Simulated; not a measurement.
Sb2Pt:
```
Sb2Pt
1.0
    6.55315     0.00000     0.00000
    0.00000     6.55315     0.00000
    0.00000     0.00000     6.55315
Sb Pt
8 4
Direct
  0.37494   0.12506   0.87494
  0.62506   0.87494   0.12506
  0.12506   0.87494   0.37494
  0.87494   0.12506   0.62506
  0.87494   0.37494   0.12506
  0.12506   0.62506   0.87494
  0.62506   0.62506   0.62506
  0.37494   0.37494   0.37494
  0.00000   0.50000   0.50000
  0.50000   0.50000   0.00000
  0.50000   0.00000   0.50000
  0.00000   0.00000   0.00000
```

Relaxed with PBE. Special points in fractions of this cell's reciprocal vectors: Γ (0.000, 0.000, 0.000); X (0.000, 0.500, 0.000); M (0.500, 0.500, 0.000); R (0.500, 0.500, 0.500); X1 (0.500, 0.000, 0.000).

List the band energies nearest the Fermi level at these points for DFT-PBE with spin–orbit coupling with PAW potentials.

In eV from the Fermi level; about four levels below and three above (degenerate sets whole), none deeper than 8.9 eV; points with the same levels are listed once.

```
k                                            below                                    above
-  -----------------------------------------------  ---------------------------------------
Γ                          -0.06 -0.06 -0.06 -0.06                      0.05 0.05 0.96 0.96
X                          -0.66 -0.66 -0.66 -0.66                      0.74 0.74 0.74 0.74
M                          -0.67 -0.67 -0.67 -0.67                      1.55 1.55 1.55 1.55
R  -0.20 -0.20 -0.20 -0.20 -0.20 -0.20 -0.06 -0.06  2.45 2.45 2.46 2.46 2.46 2.46 2.46 2.46
```

Space group Pa-3. The PBE relaxation kept the symmetry of its start. The run is not spin-polarised. The measured gap is 0.11 eV (0 K or low temperature; as given in Y. Saeed, N. Singh, D. Parker et al., Journal of Applied Physics (2013), arXiv:1402.4256), which this level misses.

Potentials: the later of the program's two PAW sets.
